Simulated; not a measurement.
**Chalcopyrite AgGaS2: properties by level of theory**

Reference values: bulk modulus 67 GPa (measured, temperature not stated, no zero-point or thermal correction, our sources range from 60.0 to 72.2; as tabulated in Toher et al. (2017), arXiv:1611.05714); band gap 2.73 eV (measured, temperature not stated, no zero-point or thermal correction, direct or pseudo-direct at Γ; as tabulated in Ghosh et al. (2024), arXiv:2401.16805).

```csv
level (code),lattice parameter a (Å),c axis length (Å),bulk modulus B0 (GPa),cohesive energy (eV/atom),band gap (eV)
LDA,5.576,10.432,80.8,4.23,0.78
PBE-D4,5.704,10.409,69.1,3.71,1.05
PBEsol-D3(BJ),5.603,10.367,78.5,4.04,1.03
r²SCAN+rVV10,5.734,10.321,71.7,3.71,1.57
```

Computed values are for a static lattice. Levels without +SOC have no spin–orbit coupling; where heavier elements are present it shifts gaps, mostly down, and can invert bands.  Band gaps are at the level's own relaxed cell, except LDA's, which is at the measured cell (atoms relaxed with PBEsol). LDA's lattice parameters and bulk modulus are from its own relaxed cell. Cutoffs differ between the levels. The program's density-functional and Hartree–Fock values are scalar-relativistic unless marked +SOC, with PAW data made under PBE.

The program's density-functional and Hartree–Fock values are scalar-relativistic unless marked +SOC, with PAW data made under PBE.

Free atoms are spin-polarised, in the lowest state found; at levels without +SOC their spin–orbit coupling is left out.

Computed values are for the static lattice.

The program is a first-principles code.
